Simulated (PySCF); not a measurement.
# SiH3F (SiFH3) at B2PLYP/STO-6G

Aim: the vertical singlet–triplet gap of SiH3F (SiFH3) at B2PLYP/STO-6G, from 2 runs. Input form: a Python script.

The results are computed with PySCF 2.14.0.

10 further runs of the same task are left out: 1 that didn't finish, 9 set aside as unsound or not needed.

## 1. The molecule

The species is SiH3F (5 atoms), meant as a singlet with charge 0. SMILES: `[H][Si]([H])([H])F`. The coordinates come from a GFN2-xTB relaxation.

Bond lengths: Si1–F2 1.606 Å, Si1–H3 1.454 Å, Si1–H4 1.454 Å, Si1–H5 1.454 Å. Angles: F2–Si1–H3 105.1°, F2–Si1–H4 105.2°, F2–Si1–H5 105.1°, H3–Si1–H4 113.4°, H3–Si1–H5 113.5°, H4–Si1–H5 113.4°.

## 2. The energy at B2PLYP/STO-6G

run.py

```python
from pyscf import gto, dft, mp

mol = gto.M(
    atom='''
Si    -0.000700     0.001210    -0.093590
F      0.010860    -0.019140     1.511980
H      1.400270     0.011030    -0.482220
H     -0.709280     1.218920    -0.453380
H     -0.701150    -1.212020    -0.482790
''',
    verbose=3,
    basis='sto-6g',
    max_memory=1860,
)

myscf = dft.RKS(mol, xc='0.53*HF + 0.47*B88, 0.73*LYP')
myscf.grids.level = 5
myscf.conv_tol = 1e-10
myscf.kernel()
if not myscf.converged:
    myscf = myscf.newton().run(myscf.mo_coeff, myscf.mo_occ)

pt = mp.MP2(myscf, frozen=6).run()
e_tot = myscf.e_tot + 0.27 * pt.e_corr
print('PT2 part  %.8f' % (0.27 * pt.e_corr))
print('E = %.10f Eh' % e_tot)
```

On the command line:

```
OMP_NUM_THREADS=1 python run.py
```

What it wrote:

```text
converged SCF energy = -389.27849591564
E(RMP2) = -389.351721955018  E_corr = -0.0732260393780095
E(SCS-RMP2) = -389.360932855261  E_corr = -0.0824369396203807
PT2 part  -0.01977103
E = -389.2982669463 Eh
```

Run time: 3 s. Hardware: 1 thread of Arm Neoverse V1, shared host; peak memory 0.19 GiB.

## 3. The triplet

job.py

```python
from pyscf import gto, dft, mp

mol = gto.M(
    atom='''
Si    -0.000700     0.001210    -0.093590
F      0.010860    -0.019140     1.511980
H      1.400270     0.011030    -0.482220
H     -0.709280     1.218920    -0.453380
H     -0.701150    -1.212020    -0.482790
''',
    charge=0,
    spin=2,
    verbose=4,
    max_memory=1860,
    basis='sto-6g',
)

mf = dft.UKS(mol, xc='0.53*HF + 0.47*B88, 0.73*LYP')
mf.conv_tol = 1e-10
mf.grids.level = 5
mf.kernel()
if not mf.converged:
    mf = mf.newton().run(mf.mo_coeff, mf.mo_occ)

pt = mp.MP2(mf, frozen=6).run()
energy = mf.e_tot + 0.27 * pt.e_corr
print('PT2 part  %.8f' % (0.27 * pt.e_corr))
print('Final energy', energy)
```

On the command line:

```
OMP_NUM_THREADS=1 python job.py
```

What it wrote:

```text
PySCF version 2.14.0

[INPUT] num. atoms = 5
[INPUT] num. electrons = 26
[INPUT] charge = 0
[INPUT] spin (= nelec alpha-beta = 2S) = 2
[INPUT] symmetry False subgroup None
[INPUT] Mole.unit = angstrom
[INPUT] Symbol           X                Y                Z      unit          X                Y                Z       unit  Magmom
[INPUT]  1 Si    -0.000700000000   0.001210000000  -0.093590000000 AA   -0.001322808287   0.002286568611  -0.176859467998 Bohr   0.0
[INPUT]  2 F      0.010860000000  -0.019140000000   1.511980000000 AA    0.020522425713  -0.036169358024   2.857228105820 Bohr   0.0
[INPUT]  3 H      1.400270000000   0.011030000000  -0.482220000000 AA    2.646126800445   0.020843679154  -0.911263731788 Bohr   0.0
[INPUT]  4 H     -0.709280000000   1.218920000000  -0.453380000000 AA   -1.340344945632   2.303424967755  -0.856764030355 Bohr   0.0
[INPUT]  5 H     -0.701150000000  -1.212020000000  -0.482790000000 AA   -1.324981472239  -2.290385857495  -0.912340875679 Bohr   0.0

nuclear repulsion = 63.339569047753
number of shells = 11
number of NR pGTOs = 102
number of NR cGTOs = 17
basis = sto-6g
ecp = {}

******** <class 'pyscf.dft.uks.UKS'> ********
method = UKS
initial guess = minao
damping factor = 0
level_shift factor = 0
DIIS = <class 'pyscf.scf.diis.CDIIS'>
diis_start_cycle = 1
diis_space = 8
diis_damp = 0
SCF conv_tol = 1e-10
SCF conv_tol_grad = None
SCF max_cycles = 50
direct_scf = True
direct_scf_tol = 1e-13
number electrons alpha = 14  beta = 12
XC library pyscf.dft.libxc version 7.0.0
    S. Lehtola, C. Steigemann, M. J.T. Oliveira, and M. A.L. Marques.,  SoftwareX 7, 1–5 (2018)
XC functionals = 0.53*HF + 0.47*B88, 0.73*LYP
    A. D. Becke.,  Phys. Rev. A 38, 3098 (1988)
    C. Lee, W. Yang, and R. G. Parr.,  Phys. Rev. B 37, 785 (1988)
    B. Miehlich, A. Savin, H. Stoll, and H. Preuss.,  Chem. Phys. Lett. 157, 200 (1989)
radial grids:
    Treutler-Ahlrichs [JCP 102, 346 (1995); DOI:10.1063/1.469408] (M4) radial grids

becke partition: Becke, JCP 88, 2547 (1988); DOI:10.1063/1.454033
pruning grids: <function nwchem_prune>
grids dens level: 5
symmetrized grids: False
atomic radii adjust function: <function treutler_atomic_radii_adjust>
small_rho_cutoff = 0
Set gradient conv threshold to 1e-05
tot grids = 158056
init E= -389.03516222839
[... the frontier-level lines of each cycle are left out ...]



cycle= 1 E= -388.640702384886  delta_E= 0.394  |g|= 0.304  |ddm|=  2.3


cycle= 2 E= -388.283009200996  delta_E= 0.358  |g|= 0.892  |ddm|= 3.43


cycle= 3 E= -388.817213016806  delta_E= -0.534  |g|= 0.267  |ddm|= 2.21


cycle= 4 E= -388.87480455604  delta_E= -0.0576  |g|= 0.109  |ddm|= 0.749


cycle= 5 E= -388.889491651784  delta_E= -0.0147  |g|= 0.0421  |ddm|= 0.493


cycle= 6 E= -388.892842156954  delta_E= -0.00335  |g|= 0.00614  |ddm|= 0.349


cycle= 7 E= -388.892908153377  delta_E= -6.6e-05  |g|= 0.00157  |ddm|= 0.0396


cycle= 8 E= -388.892916305673  delta_E= -8.15e-06  |g|= 0.000699  |ddm|= 0.0102


cycle= 9 E= -388.892918372152  delta_E= -2.07e-06  |g|= 0.000258  |ddm|= 0.00769


cycle= 10 E= -388.892918622488  delta_E= -2.5e-07  |g|= 0.000142  |ddm|= 0.00156


cycle= 11 E= -388.892918780097  delta_E= -1.58e-07  |g|= 8.28e-05  |ddm|= 0.00212


cycle= 12 E= -388.892918843244  delta_E= -6.31e-08  |g|= 4.83e-05  |ddm|= 0.000739


cycle= 13 E= -388.892918871498  delta_E= -2.83e-08  |g|= 2.01e-05  |ddm|= 0.00072


cycle= 14 E= -388.892918874604  delta_E= -3.11e-09  |g|= 4.38e-06  |ddm|= 0.000319


cycle= 15 E= -388.892918874689  delta_E= -8.54e-11  |g|= 1.64e-06  |ddm|= 3.66e-05


Extra cycle  E= -388.8929188747  delta_E= -1.03e-11  |g|= 1.37e-06  |ddm|= 6.07e-06
converged SCF energy = -388.8929188747  <S^2> = 2.0021704  2S+1 = 3.0014466

******** <class 'pyscf.mp.ump2.UMP2'> ********
nocc = (np.int64(8), np.int64(6)), nmo = (11, 11)
frozen orbitals 6
E(UMP2) = -388.943211556877  E_corr = -0.0502926821768553
E(SCS-UMP2) = -388.949787177765  E_corr = -0.0568683030652697
E_corr(same-spin) = -0.00401874870802694
E_corr(oppo-spin) = -0.0462739334688284
PT2 part  -0.01357902
Final energy -388.9064978988876
```

It took 6.3 s on 1 thread of Arm Neoverse V1, shared host; peak memory 0.2 GiB.

## 4. Summary of results

Level: B2PLYP/STO-6G, 6 core orbitals frozen.

```
                                        quantity          value
                           singlet: total energy  -389.29827 Eh
               singlet: dipole moment (SCF part)         1.21 D
      singlet: HOMO energy (SCF part's orbitals)       -7.24 eV
      singlet: LUMO energy (SCF part's orbitals)        9.46 eV
    singlet: HOMO–LUMO gap (SCF part's orbitals)       16.70 eV
                           triplet: total energy  -388.90650 Eh
               triplet: dipole moment (SCF part)         1.80 D
                                   triplet: ⟨S²⟩          2.002
vertical energy of the triplet above the singlet      10.661 eV
```

What this shows: At this shape the triplet lies 10.66 eV (1029 kJ/mol) above the singlet. In a minimal basis such a difference can be off by several eV, whatever the method. Mulliken charges (triplet) run from -0.17 on H3 to +0.34 on Si1; they depend strongly on the basis.
